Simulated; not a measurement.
# Rock-salt RbCl

The numbers are results of r²SCAN (plane waves, PAW), not measurements.

Numerical settings: plane-wave cutoff 560 eV, 10×10×10 k mesh, Fermi–Dirac smearing 0.01 eV, scalar-relativistic PAW data made under PBE.

Cell (measured lattice):

```yaml
crystal:
  lattice:
    - [0.00000, 3.29490, 3.29490]
    - [3.29490, 0.00000, 3.29490]
    - [3.29490, 3.29490, 0.00000]
  atoms:
    - { symbol: Rb, position: [0.00000, 0.00000, 0.00000] }
    - { symbol: Cl, position: [0.50000, 0.50000, 0.50000] }
```

- band gap = 5.59 eV

Measured, for comparison: band gap 8.5 eV (temperature not stated, no zero-point or thermal correction, our sources range from 8.29 to 8.50; as tabulated in Aguado et al. (1998), arXiv:cond-mat/9809176).

Note: cell and atoms aren't relaxed at this level.

Spin–orbit coupling is not included.

Static lattice: no zero-point or thermal effects.

The result took roughly 12 core-seconds.
